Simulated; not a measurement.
According to r²SCAN in a plane-wave PAW code, MgSiN₂ in the orthorhombic phase (Pna2_1; Mg on 4a, Si on 4a, N on 4a, N on 4a) relaxes to a = 5.272 Å, b = 6.454 Å, c = 4.984 Å. Mg has 4 nearest neighbours from 2.07 Å (tetrahedral); Si has 4 nearest neighbours from 1.73 Å (tetrahedral). Against the elements it lies at -1.36 eV/atom, with no fitted shifts.

It is gapped at this level: 4.76 eV (indirect).

Measured, for comparison: gap (eV) 5.60 [soft X-ray absorption and emission; room temperature; as given in Dangqi Fang, Journal of Applied Physics (2021), arXiv:2108.07545] against 4.76. The calculation is for a static lattice.

The r²SCAN relaxation kept the symmetry of its start. The references are the lowest solids computed at this level, not always the standard phases (solids in place of the gases).

Potentials: the later of the program's two PAW sets.
